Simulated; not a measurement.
Problem. MgS (rock salt, Fm-3m) is relaxed with PBE (plane waves, PAW). What lattice parameters of the conventional cell result?

Solution. a = 5.230 Å.

Problem. Is it a metal or does it have a gap at this level?

Solution. A gap of 2.76 eV, indirect.

Measured, for comparison: a (Å) 5.188 [static lattice; 0 K; as given in Tamar Goldzak, Xiao Wang, Hong-Zhou Ye et al., The Journal of Chemical Physics (2022), arXiv:2208.04865] against 5.230. The calculation is for a static lattice.

The PBE relaxation kept the symmetry of its start.

Potentials: the earlier of the program's two PAW sets.
